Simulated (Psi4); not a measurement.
# PF3 (phosphorus trifluoride) at revPBE/6-311+G(d,p)

What is the energy change on altering one bond length of PF3 (phosphorus trifluoride) at revPBE/6-311+G**? 

The results are computed with Psi4 1.11.

4 further runs of the same task are left out: 3 that didn't finish, 1 set aside as unsound or not needed.

**Experimental background.**

NIST CCCBDB quotes, for the gas: dipole moment 1.03 D.

How close the calculation comes is told below.

## (1) The structure to begin with

PF3 has 4 atoms, charge 0, and is taken as a singlet. SMILES: `FP(F)F`. The coordinates come from a PBE0-D4/def2-TZVP relaxation.

Bond lengths: F1–P2 1.572 Å, P2–F3 1.572 Å, P2–F4 1.572 Å. Angles: F1–P2–F3 97.6°, F1–P2–F4 97.6°, F3–P2–F4 97.6°.

## (2) Energy and forces at revPBE/6-311+G(d,p)

Input file f3p.xyz:

```xyz
4
F3P
F      0.834400    -0.663200     0.874500
P     -0.297500     0.314600     0.392300
F     -1.061900    -0.696500    -0.536900
F      0.525000     1.045200    -0.730000
```

Input file job.py:

```python
import psi4

psi4.set_memory(1600000000)
psi4.set_num_threads(1)
psi4.set_output_file('f3p.out', False)

with open('f3p.xyz') as f:
    atoms = ''.join(f.readlines()[2:])
molecule = psi4.geometry('0 1\n' + atoms + 'symmetry c1')

psi4.set_options({
    'basis': '6-311+G**',
    'puream': True,
    'e_convergence': 1e-09,
    'd_convergence': 1e-08,
    'scf_type': 'pk',
    'dft_radial_points': 99,
    'dft_spherical_points': 590,
})

e_tot, wfn = psi4.gradient("revpbe", return_wfn=True)
print('gradient / Eh bohr^-1')
print(e_tot.np.round(6))
print(f'energy = {wfn.energy():.10f} Eh')
for k, v in sorted(psi4.core.scalar_variables().items()):
    print(f'{k:45s} {v:18.10f}')
```

Started as:

```bash
python job.py
```

f3p.out:

```text
[...]
  Running in c1 symmetry.
[...]
  Nuclear repulsion =  190.762092500676346
[...]
  Multiplicity = 1
[...]
  Nalpha       = 21
  Nbeta        = 21
[...]
    Number of basis functions: 96
[...]
   @RKS iter   1:  -640.77897630782888   -5.27272e-02   7.15103e-03 ADIIS/DIIS
[...]
   @RKS iter  10:  -640.89612104373555   -2.61480e-12   2.05569e-09 DIIS
[...]
    Orbital Energies [Eh]
    ---------------------
    Doubly Occupied:
       1A    -76.466384     2A    -24.311253     3A    -24.311246
       4A    -24.311232     5A     -6.457357     6A     -4.670257
       7A     -4.670257     8A     -4.661625     9A     -1.197714
      10A     -1.144872    11A     -1.144851    12A     -0.621791
      13A     -0.514530    14A     -0.514523    15A     -0.478518
      16A     -0.438263    17A     -0.438255    18A     -0.399567
      19A     -0.399557    20A     -0.385576    21A     -0.293209
[...]
  @RKS Final Energy:  -640.89612104373555
   => Energetics <=
    Nuclear Repulsion Energy =            190.7620925006763457
    One-Electron Energy =               -1268.5987909712916917
    Two-Electron Energy =                 491.5108000806812925
    DFT Exchange-Correlation Energy =     -54.5702226538014514
    Empirical Dispersion Energy =           0.0000000000000000
    VV10 Nonlocal Energy =                  0.0000000000000000
    Total Energy =                       -640.8961210437355476
[...]
 Multipole Moments:
 ------------------------------------------------------------------------------------
     Multipole            Electronic (a.u.)      Nuclear  (a.u.)        Total (a.u.)
 ------------------------------------------------------------------------------------
 L = 1.  Multiply by 2.5417464519 to convert [e a0] to [Debye]
 Dipole X            :         -0.0719233           -0.1588038           -0.2307271
 Dipole Y            :          0.0762135            0.1679184            0.2441319
 Dipole Z            :          0.0950569            0.2094209            0.3044778
 Magnitude           :                                                    0.4533675
[...]
  -Total Gradient:
     Atom            X                  Y                   Z
    ------   -----------------  -----------------  -----------------
       1       -0.027040519067     0.023061580865    -0.013857909124
       2        0.025832205699    -0.027264763592    -0.034005869743
       3        0.020480412258     0.023911674879     0.021464701794
       4       -0.019312154722    -0.019778169304     0.026408629230
[...]
```

Standard output:

```text
gradient / Eh bohr^-1
[[-0.027041  0.023062 -0.013858]
 [ 0.025832 -0.027265 -0.034006]
 [ 0.02048   0.023912  0.021465]
 [-0.019312 -0.019778  0.026409]]
energy = -640.8961210437 Eh
CURRENT ENERGY                                   -640.8961210437
CURRENT REFERENCE ENERGY                         -640.8961210437
DD SOLVATION ENERGY                                 0.0000000000
DFT FUNCTIONAL TOTAL ENERGY                      -640.8961210437
DFT TOTAL ENERGY                                 -640.8961210437
DFT VV10 ENERGY                                     0.0000000000
DFT XC ENERGY                                     -54.5702226538
GRID ELECTRONS ALPHA                               21.0000004806
GRID ELECTRONS BETA                                21.0000004806
GRID ELECTRONS TOTAL                               42.0000009612
NUCLEAR REPULSION ENERGY                          190.7620925007
ONE-ELECTRON ENERGY                             -1268.5987909713
PCM POLARIZATION ENERGY                             0.0000000000
PE ENERGY                                           0.0000000000
SCF ITERATION ENERGY                             -640.8961210437
SCF ITERATIONS                                     10.0000000000
SCF TOTAL ENERGY                                 -640.8961210437
TWO-ELECTRON ENERGY                               491.5108000807
XC GRID RADIAL POINTS                              99.0000000000
XC GRID SPHERICAL POINTS                          590.0000000000
XC GRID TOTAL POINTS                           228466.0000000000
```

It took 22 s on 1 thread of Intel Xeon Platinum 8259CL at 2.50GHz (Skylake/Cascade Lake), shared host; peak memory 0.86 GiB.

## (3) The distorted shape

Input file input.in:

```
memory 1600 mb

molecule {
  0 1
  F      0.423128    -1.028519     1.435680
  P     -0.708772    -0.050719     0.953480
  F     -1.473172    -1.061819     0.024280
  F      0.525000     1.045200    -0.730000
  symmetry c1
  no_reorient
  no_com
}

set globals {
  basis                6-311+G**
  puream               true
  e_convergence        1e-09
  d_convergence        1e-08
  scf_type             pk
  dft_radial_points    99
  dft_spherical_points 590
}

e_tot, wfn = gradient("revpbe", return_wfn=True)
oeprop(wfn, "LOWDIN_CHARGES", "MULLIKEN_CHARGES", "QUADRUPOLE", title="REVPBE")
```

Started as:

```bash
psi4 -i input.in -o input.out -n 1
```

input.out, cut to the lines that bear on the results:

```text
[...]
  Running in c1 symmetry.
[...]
  Nuclear repulsion =  167.921158378074722
[...]
  Multiplicity = 1
[...]
  Nalpha       = 21
  Nbeta        = 21
[...]
    Number of basis functions: 96
[...]
   @RKS iter   1:  -640.59119472399902   -2.40860e-01   8.55482e-03 DIIS/ADIIS
[...]
   @RKS iter  14:  -640.82334768995156   -5.11591e-12   5.51434e-09 DIIS
[...]
  @RKS Final Energy:  -640.82334768995156
   => Energetics <=
    Nuclear Repulsion Energy =            167.9211583780747219
    One-Electron Energy =               -1222.9355157617869736
    Two-Electron Energy =                 468.5724265334030179
    DFT Exchange-Correlation Energy =     -54.3814168396423696
    Empirical Dispersion Energy =           0.0000000000000000
    VV10 Nonlocal Energy =                  0.0000000000000000
    Total Energy =                       -640.8233476899515608
[...]
  -Total Gradient:
     Atom            X                  Y                   Z
    ------   -----------------  -----------------  -----------------
       1       -0.017077413074     0.010227393717    -0.008775736242
       2       -0.027940141864    -0.049555553317     0.038767730371
       3        0.013048220192     0.010725559381     0.013635007242
       4        0.032014322577     0.028582797389    -0.043687130367
[...]
 Multipole Moments:
 ------------------------------------------------------------------------------------
     Multipole            Electronic (a.u.)      Nuclear  (a.u.)        Total (a.u.)
 ------------------------------------------------------------------------------------
 L = 1.  Multiply by 2.5417464519 to convert [e a0] to [Debye]
 Dipole X            :         27.9857605          -29.0204788           -1.0347182
 Dipole Y            :         18.6666900          -19.2128965           -0.5462065
 Dipole Z            :        -38.0387598           39.4420613            1.4033015
 Magnitude           :                                                    1.8270847
 L = 2.  Multiply by 1.3450342976 to convert [e a0^2] to [Debye ang]
 Quadrupole XX       :       -131.2558558          111.2724111          -19.9834447
 Quadrupole XY       :        -56.7814326           55.8486492           -0.9327834
[...]
  Mulliken Charges: (a.u.)
   Center  Symbol    Alpha    Beta     Spin     Total
[...]
```

It took 21 s on 1 thread of Intel Xeon Platinum 8259CL at 2.50GHz (Skylake/Cascade Lake), shared host; peak memory 0.83 GiB.

## (4) Outcome

At revPBE/6-311+G**:

| quantity | value |
| --- | --- |
| first shape: total energy | -640.89612 Eh |
| first shape: dipole moment | 1.15 D |
| first shape: HOMO energy | -7.98 eV |
| first shape: LUMO energy | -1.41 eV |
| first shape: HOMO–LUMO gap | 6.57 eV |
| first shape: largest force on an atom | 2.605 eV/Å |
| distorted shape: total energy | -640.82335 Eh |
| distorted shape: dipole moment | 4.64 D |
| distorted shape: HOMO energy | -7.44 eV |
| distorted shape: LUMO energy | -4.80 eV |
| distorted shape: HOMO–LUMO gap | 2.64 eV |
| distorted shape: largest force on an atom | 3.540 eV/Å |
| energy change with the P2–F4 bond stretched from 1.572 to 2.357 Å | 1.980 eV |

In words: With the P2–F4 bond stretched from 1.572 to 2.357 Å the energy rises by 1.98 eV (191 kJ/mol). The first shape isn't relaxed at this level, so the change isn't measured from a minimum. A restricted reference can't describe the breaking bond well at this length. The largest force (first shape) is 2.61 eV/Å: the shape isn't a stationary point for this species at this level. The measured dipole moment is 1.03 D (NIST CCCBDB); the computed value is 0.12 D (12 %) too high. Mulliken charges (distorted shape) run from -0.45 on F4 to +0.60 on P2; in a basis this large or diffuse they mean little.
